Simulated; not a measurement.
# PH2+ (quintet): correlated methods under varied settings

Aim: run PH2+ (quintet) at one geometry under a spread of methods and options, and see what each costs and gives.

Program: an electronic-structure code, Gaussian basis. Level of theory: the settings change from run to run. These are calculated values, not measurements.

18 further runs of the same task are left out: 5 that didn't finish, 13 set aside as unsound or not needed.

### 1 The geometry

The geometry is a PBE0/def2-TZVP stationary point (not a proven minimum) of the parent state, kept for this charge and spin.

3 atoms, charge 1, spin multiplicity 5.

Atoms are counted from 1 here; the program's logs count them from 0.

Bond lengths: P1–H2 1.416 Å, P1–H3 1.416 Å. Angles: H2–P1–H3 122.2°.

Coordinates:

```xyz
3
H2P
P     0.00000   -0.04181    0.00000
H     0.00000    0.64245   -1.23972
H     0.00000    0.64245    1.23972
```

### 2 MP2 on ROHF/def2-SVP

in.yaml

```yaml
crystal:
  periodic: [false, false, false]
  atoms:
    - {symbol: P, position_ang: [0.000000, -0.041813, 0.000000]}
    - {symbol: H, position_ang: [0.000000, 0.642452, -1.239718]}
    - {symbol: H, position_ang: [0.000000, 0.642452, 1.239718]}
basis:
  gaussian: {orbitals: def2-SVP}
total_charge: 1
magnetization: {spin_polarized: false, initial_magnetization: 4}
correlation: {method: mp2, electrons: all}
```

Launch:

```
dft run in.yaml --threads 1 --pin off --events-out ev --progress --plain --max-ram 2393MiB
```

Log:

```text
Functional definition: HF
  name "HF"
  cite "Fock, Z. Phys. 61, 126 (1930) doi:10.1007/BF01340294"
  parent pbe
  exchange = exact_x
  correlation = 0
264 factors; integrals over basis functions are off by at most 9.1e-4 eV
mean field evaluation 1: about -9280.8068 eV, gradient 8.1e0 eV
mean field evaluation 2: about -9280.8106 eV, gradient 8.1e0 eV
mean field evaluation 4: about -9281.5303 eV, gradient 5.8e-1 eV
mean field evaluation 8: about -9281.5359 eV, gradient 1.2e-3 eV
mean field evaluation 16: about -9281.5147 eV, gradient 1.0e0 eV
mean field -9281.53590521 eV, -341.0901532654 hartree, gradient 1.9e-6 eV, S^2 6.000000; 2 other end points of the search recorded, 0 dependent functions left out
mean field evaluation 32: about -9280.2793 eV, gradient 6.2e0 eV
reference -9281.53590521 eV, -341.0901532654 hartree; 10, 6 occupied and 18, 22 virtual orbitals, 264 factors
second order -2.18328031 eV of doubles, -0.05635415 eV of singles
Total energy: -9283.77553967 eV, -341.1724583137 hartree
```

Wall time 1.9 s (1 thread of Intel Xeon at 2.50GHz, shared host).

### 3 NEVPT4(SD)(6,5)/6-31G*

Changes to in.yaml since step 2:

```diff
@@ -7,5 +7,6 @@
 basis:
-  gaussian: {orbitals: def2-SVP}
+  gaussian: {orbitals: "6-31G*"}
 total_charge: 1
 magnetization: {spin_polarized: false, initial_magnetization: 4}
-correlation: {method: mp2, electrons: all}
+correlation: {method: fic_nevpt4_sd, electrons: valence, active_space: {window: {electrons: 6, orbitals: 5}}}
+scf: {lower_state_search: off}
```

Same command.

Log, cut to the lines that bear on the results:

```text
Functional definition: HF
  name "HF"
  cite "Fock, Z. Phys. 61, 126 (1930) doi:10.1007/BF01340294"
  parent pbe
[...]
229 factors; integrals over basis functions are off by at most 8.5e-4 eV
[...]
mean field -9283.82708403 eV, -341.1743525341 hartree, gradient 3.1e-6 eV, S^2 6.000000; 0 other end points of the search recorded, 0 dependent functions left out
reference -9283.82708403 eV, -341.1743525341 hartree; 10, 6 occupied and 13, 17 virtual orbitals, 229 factors
state -9283.82708403 eV, -341.1743525341 hartree
state -9283.82708403 eV, -341.1743525341 hartree; corrected -9286.08601209 eV, -341.2573666093 hartree
Total energy: -9286.08601209 eV, -341.2573666093 hartree
Checks for a lower state left out: stability, starts, cluster_reference, orbital_swaps, neighbouring_geometries, increment
```

It took 1.4 s on 1 thread of Intel Xeon at 2.50GHz, shared host.

From the report: 3 determinants; active occupations 2.00, 1.00, 1.00, 1.00, 1.00.

### 4 MRCISD+Q(relaxed)(6,7)/6-31++G**

in.yaml

```yaml
crystal:
  periodic: [false, false, false]
  atoms:
    - {symbol: P, position_ang: [0.000000, -0.041813, 0.000000]}
    - {symbol: H, position_ang: [0.000000, 0.642452, -1.239718]}
    - {symbol: H, position_ang: [0.000000, 0.642452, 1.239718]}
basis:
  gaussian: {orbitals: "6-31++G**", point_charges: [{charge: -0.50, position_ang: [4.406, 0.470, -0.772]}]}
total_charge: 1
magnetization: {spin_polarized: false, initial_magnetization: 4}
correlation: {method: fic_mrcisd_q_relaxed, electrons: valence, active_space: {window: {electrons: 6, orbitals: 7}, states: [{multiplicity: 5, weights: [1, 1]}], root: 1}}
accuracy: high
```

The command is unchanged.

Log:

```text
Functional definition: HF
  name "HF"
  cite "Fock, Z. Phys. 61, 126 (1930) doi:10.1007/BF01340294"
  parent pbe
  exchange = exact_x
  correlation = 0
598 factors; integrals over basis functions are off by at most 4.1e-9 eV
mean field evaluation 1: about -9284.7493 eV, gradient 8.3e0 eV
mean field evaluation 2: about -9284.7598 eV, gradient 8.3e0 eV
mean field evaluation 4: about -9285.6206 eV, gradient 7.2e-1 eV
mean field evaluation 8: about -9285.6294 eV, gradient 1.8e-3 eV
mean field evaluation 16: about -9284.4641 eV, gradient 6.6e0 eV
mean field -9285.62937198 eV, -341.2405853945 hartree, gradient 4.1e-8 eV, S^2 6.000000; 2 other end points of the search recorded, 0 dependent functions left out
reference -9285.62937198 eV, -341.2405853945 hartree; 10, 6 occupied and 25, 29 virtual orbitals, 598 factors
state -9286.33288787 eV, -341.2664391268 hartree
state -9284.73170312 eV, -341.2075966725 hartree
contracted CI cycle   1: correlation 0.00000000 eV, 0.0000000000 hartree, residual 1.01e1 eV
contracted CI cycle   2: correlation -1.69400683 eV, -0.0622536026 hartree, residual 1.93e0 eV
contracted CI cycle   3: correlation -1.75742352 eV, -0.0645841232 hartree, residual 7.28e-1 eV
contracted CI cycle   4: correlation -1.76780095 eV, -0.0649654868 hartree, residual 2.12e-1 eV
contracted CI cycle   5: correlation -1.76884392 eV, -0.0650038151 hartree, residual 8.43e-2 eV
contracted CI cycle   6: correlation -1.76901574 eV, -0.0650101295 hartree, residual 3.27e-2 eV
contracted CI cycle   7: correlation -1.76903749 eV, -0.0650109285 hartree, residual 1.41e-2 eV
contracted CI cycle   8: correlation -1.76904161 eV, -0.0650110802 hartree, residual 5.90e-3 eV
contracted CI cycle   9: correlation -1.76904228 eV, -0.0650111047 hartree, residual 2.36e-3 eV
contracted CI cycle  10: correlation -1.76904239 eV, -0.0650111086 hartree, residual 7.24e-4 eV
contracted CI cycle  11: correlation -1.76904240 eV, -0.0650111090 hartree, residual 2.52e-4 eV
contracted CI cycle  12: correlation -1.76904240 eV, -0.0650111090 hartree, residual 8.75e-5 eV
contracted CI cycle  13: correlation -1.76904240 eV, -0.0650111091 hartree, residual 4.46e-5 eV
contracted CI cycle  14: correlation -1.76904240 eV, -0.0650111091 hartree, residual 2.37e-5 eV
contracted CI cycle  15: correlation -1.76904240 eV, -0.0650111091 hartree, residual 1.02e-5 eV
state -9286.33288787 eV, -341.2664391268 hartree; corrected -9288.17083669 eV, -341.3339825000 hartree
contracted CI cycle   1: correlation 0.00000000 eV, 0.0000000000 hartree, residual 9.51e0 eV
contracted CI cycle   2: correlation -1.48057594 eV, -0.0544101623 hartree, residual 1.89e0 eV
contracted CI cycle   3: correlation -1.54616658 eV, -0.0568205739 hartree, residual 7.84e-1 eV
contracted CI cycle   4: correlation -1.55707757 eV, -0.0572215453 hartree, residual 2.55e-1 eV
contracted CI cycle   5: correlation -1.55870751 eV, -0.0572814445 hartree, residual 1.27e-1 eV
contracted CI cycle   6: correlation -1.55915838 eV, -0.0572980136 hartree, residual 1.16e-1 eV
contracted CI cycle   7: correlation -1.55946179 eV, -0.0573091638 hartree, residual 8.76e-2 eV
contracted CI cycle   8: correlation -1.55901109 eV, -0.0572926009 hartree, residual 1.05e-1 eV
contracted CI cycle   9: correlation -1.55917556 eV, -0.0572986450 hartree, residual 3.22e-2 eV
contracted CI cycle  10: correlation -1.55919647 eV, -0.0572994134 hartree, residual 1.07e-2 eV
contracted CI cycle  11: correlation -1.55919905 eV, -0.0572995083 hartree, residual 4.15e-3 eV
contracted CI cycle  12: correlation -1.55919943 eV, -0.0572995222 hartree, residual 1.74e-3 eV
contracted CI cycle  13: correlation -1.55919948 eV, -0.0572995241 hartree, residual 1.03e-3 eV
contracted CI cycle  14: correlation -1.55919950 eV, -0.0572995249 hartree, residual 5.18e-4 eV
contracted CI cycle  15: correlation -1.55919951 eV, -0.0572995252 hartree, residual 3.00e-4 eV
contracted CI cycle  16: correlation -1.55919952 eV, -0.0572995256 hartree, residual 1.50e-3 eV
contracted CI cycle  17: correlation -1.55919951 eV, -0.0572995251 hartree, residual 2.25e-4 eV
contracted CI cycle  18: correlation -1.55919951 eV, -0.0572995252 hartree, residual 8.06e-5 eV
contracted CI cycle  19: correlation -1.55919951 eV, -0.0572995252 hartree, residual 2.74e-5 eV
contracted CI cycle  20: correlation -1.55919951 eV, -0.0572995252 hartree, residual 1.04e-5 eV
contracted CI cycle  21: correlation -1.55919951 eV, -0.0572995252 hartree, residual 5.42e-6 eV
state -9284.73170312 eV, -341.2075966725 hartree; corrected -9286.34338720 eV, -341.2668249700 hartree
Total energy: -9286.34338720 eV, -341.2668249700 hartree
```

Run time: 16 s. Hardware: 1 thread of Intel Xeon at 2.50GHz, shared host.

From the report: 147 determinants; active occupations (of the averaged states) 1.92, 1.05, 1.00, 1.00, 0.54, 0.49, 0.01.

### 5 CCSDT(Q)/B on UHF/cc-pVDZ

in.yaml

```yaml
crystal:
  periodic: [false, false, false]
  atoms:
    - {symbol: P, position_ang: [0.000000, -0.041813, 0.000000]}
    - {symbol: H, position_ang: [0.000000, 0.642452, -1.239718]}
    - {symbol: H, position_ang: [0.000000, 0.642452, 1.239718]}
basis:
  gaussian: {orbitals: cc-pVDZ}
total_charge: 1
magnetization: {spin_polarized: true, initial_magnetization: 4}
correlation: {method: ccsdt_q_b, electrons: outside_noble_gas}
scf: {lower_state_search: light}
output: {forces: true}
```

Same command.

Log, cut to the lines that bear on the results:

```text
Functional definition: HF
  name "HF"
  cite "Fock, Z. Phys. 61, 126 (1930) doi:10.1007/BF01340294"
  parent pbe
[...]
497 factors; integrals over basis functions are off by at most 2.1e-7 eV
[...]
mean field -9284.63364950 eV, -341.2039932684 hartree, gradient 2.2e-6 eV, S^2 6.003843; 3 other end points of the search recorded, 0 dependent functions left out
determinant -9284.63364950 eV, -341.2039932684 hartree, with singles and doubles -9287.13939407 eV, -341.2960776831 hartree
determinant -9282.85192936 eV, -341.1385162611 hartree, with singles and doubles -9285.30375410 eV, -341.2286191582 hartree
5 core orbitals not correlated: weight in the atoms' cores, before any rotation towards them, 1.000 or more for the frozen orbitals, at most 0.000 for the correlated occupied ones
reference -9284.63364950 eV, -341.2039932684 hartree; 5, 1 occupied and 18, 22 virtual orbitals, 497 factors
second order -1.91228554 eV of doubles, -0.00000000 eV of singles
cycle   1  -2.31887125 eV  change   -4.1e-1 eV  update   5.6e-2
[...]
cycle  13  -2.58198325 eV  change    6.3e-7 eV  update   1.8e-7
perturbative correction -0.00283449 eV, -0.0001041656 hartree
[...]
Total energy: -9287.21846725 eV, -341.2989835685 hartree
Atom 0 at     0.000000    -0.041813     0.000000 Å, force     0.000000    -2.824095     0.000000 eV/Å
Atom 1 at     0.000000     0.642452    -1.239718 Å, force     0.000000     1.412047    -7.422208 eV/Å
Atom 2 at     0.000000     0.642452     1.239718 Å, force     0.000000     1.412047     7.422208 eV/Å
Dipole moment:    -0.000000     0.057041    -0.000000 e Å
```

Wall time 27 s (1 thread of Intel Xeon at 2.50GHz, shared host).

From the report: ⟨S²⟩ of the determinant 6.004 (pure quintet: 6.00); correlation -2.5848 eV; T1 0.017; largest double amplitude 0.10.

### 6 The runs in one table

Where basis and cores are those of an earlier FCI/cc-pVDZ run (-9287.2191 eV), and the state is the same kind, the miss against it is given.

```
                                                                                 level         correlated  functions  energy (eV)  from FCI (meV)   time
                                                                  MP2 on ROHF/def2-SVP                all         28   -9283.7755                  1.9 s
                                                                NEVPT4(SD)(6,5)/6-31G*            valence         23   -9286.0860                  1.4 s
MRCISD+Q(relaxed)(6,7)/6-31++G** (excited root 1 of an average, beside a point charge)            valence         35   -9286.3434                   16 s
                                                             CCSDT(Q)/B on UHF/cc-pVDZ  outside noble gas         28   -9287.2185             0.7   27 s
```

### 7 Results

| quantity | value |
| --- | --- |
| runs | 4 |
| quickest | NEVPT4(SD)(6,5)/6-31G*, 1.4 s |
| slowest | CCSDT(Q)/B on UHF/cc-pVDZ, 27 s |

In words: Total energies in different bases, with other cores or another treatment of relativity can't be set against each other. CCSDT(Q)/B on UHF/cc-pVDZ took 20 times as long as NEVPT4(SD)(6,5)/6-31G*; the jobs differ in more than the method.
